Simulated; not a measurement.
Candidates compared on computed values. Phonons with long mean free paths can carry much of the bulk conductivity, and thin layers cut exactly those.

GaAs serves as the reference. Boundaries 100 nm apart add a scattering rate |v|/L to each mode. Flux 1 GW/m² across the layer.

Levels of theory: bulk κ: LDA, phonon Boltzmann equation with three-phonon and isotope scattering, 300 K, full solution, mean over directions; bulk κ by relaxation time, film κ, the median mean free path: LDA, phonon Boltzmann equation with three-phonon and isotope scattering, 300 K, relaxation-time approximation.

Runs started from generated or typed cells of the structure named: GaAs; CdS; MgS. Spin–orbit coupling is left out unless named.

```csv
crystal,bulk κ (W/(m·K)),"bulk κ, relaxation time (W/(m·K))",κ at 100 nm (W/(m·K)),median mean free path (nm),measured κ near 300 K (W/(m·K))
RbCl (rock salt),4.3,4.0,3.3,15,2.80
"GaAs (zinc blende), reference",44,42,16,200,–
CdS (wurtzite),21,19,8.3,150,16
MgS (rock salt),26,24,16,23,–
```

Working rules: share kept = film value/bulk value, both by relaxation time; drop = flux × thickness/κ; relative value = κ_film/κ_film,ref.

**Question.** From the table, find share kept, temperature drop and relative film κ for MgS.

**Answer.** 
share kept: 100 × 16/24 = 67 %; temperature drop: 1 GW/m² × 100 nm/16 = 6.3 K; relative film κ: 16/16 = 1.00.

**Question.** Read off the table: which order results for relative film κ (highest first)?

**Answer.** The same steps for every row:

```tsv
crystal	share kept (%)	temperature drop (K)	film κ (relative)
RbCl (rock salt)	83	30	0.21
GaAs (zinc blende), reference	38	6.3	1.00
CdS (wurtzite)	44	12	0.52
MgS (rock salt)	67	6.3	1.00
```

In order of relative film κ, highest first: GaAs (1.00 ± 0.18) ≈ MgS (1.00 ± 0.18), CdS (0.52 ± 0.094), RbCl (0.21 ± 0.037). The ± follows from allowances picked for this note (film κ 15 %, 10 % for the model), carried to first order and added in quadrature, each row's own inputs moving alone; ≈ joins neighbours closer than their two ± added in quadrature. 0 of the 3 others clearly beat the reference on this figure.

Bulk κ, computed minus measured: RbCl +54 %, CdS +31 %. The miss is larger for RbCl; the cause may lie in the method, in the phase or state computed, or in the measured entry.

Four-phonon, defect and interface scattering are left out, and supercells and meshes follow a common rule, not a convergence test for each crystal. The rows are a sample and no shortlist: familiar crystals first, some related and some not, whatever their agreement with measurement; tables with many equal figures were not kept. As a rule kept out of such tables: 4f compounds, open-shell compounds run without a Hubbard term, cells found unstable in the tests at hand, cells close to a higher symmetry, and runs set to a pressure or over 12 % in volume from the crystal's fullest run. A dash marks a value that is not given here.

A measured value of the kinds listed is shown where the reference table holds a checked lead value of that kind for the structure, not marked there as doubtful, approximate or recalled, whatever its agreement with ours; values from the Materials Project, the COD, web pages and sources after 2024 are not used, and direct gaps only where our runs find the gap direct. Measured values: RbCl κ (lattice; room temperature; 300 K), CdS κ (lattice; room temperature; 300 K), as given in Toher et al. 2017, arXiv:1611.05714. Differences from them hold thermal and zero-point effects unless the basis says static lattice.
